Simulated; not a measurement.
In the unnamed program at the LDA level (PAW), Ta in the bcc (W type) structure (Im-3m) relaxes to a = 3.253 Å.

Electronic character: metallic (no gap).

Measured, for comparison: a (Å) 3.299 [static lattice; 0 K; as given in Daniel Mejia-Rodriguez, S. B. Trickey, Physical review. B. (2018), arXiv:1807.09216] against 3.253. The calculation is for a static lattice.

The LDA relaxation kept the symmetry of its start. The run is not spin-polarised. Scalar-relativistic: spin–orbit coupling is off unless named, which matters more the heavier the elements.

Potentials: the earlier of the program's two PAW sets. The files were generated under PBE; for other functionals the program regenerates the frozen cores, and for LDA and PBEsol the local potential too.
